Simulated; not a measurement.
# Anti-La2O3-type Mg3Sb2

Method: PBE (plane waves, PAW).

Run with plane-wave cutoff 520 eV, 12×12×6 k mesh (along the axes of the cell as run), Fermi–Dirac smearing 0.01 eV, scalar-relativistic PAW data made under PBE.

Cell: relaxed at this level.

| Quantity | Value |
|---|---|
| volume per atom | 26.60 Å³/atom |
| bulk modulus B0 | 41.7 GPa |
| equilibrium lattice constant a | 4.595 Å |
| c axis length | 7.274 Å |
| band gap | 0.10 eV |
| smallest direct gap on the k points sampled | 1.02 eV |
| pressure derivative B′ of the bulk modulus | 4.3 |

Measured, for comparison: lattice constant a 4.562 Å, lattice parameter c 7.229 Å (299 K, no zero-point or thermal correction; as tabulated in arXiv:1807.00599). Computed (rounded) less measured: lattice constant a +0.7 %, lattice parameter c +0.6 %.

Note: the bulk modulus comes from volumes at which shape and atoms were relaxed.

Spin–orbit coupling is not included; it can close the smallest gap of 0.10 eV.

Computed values are for the static lattice.
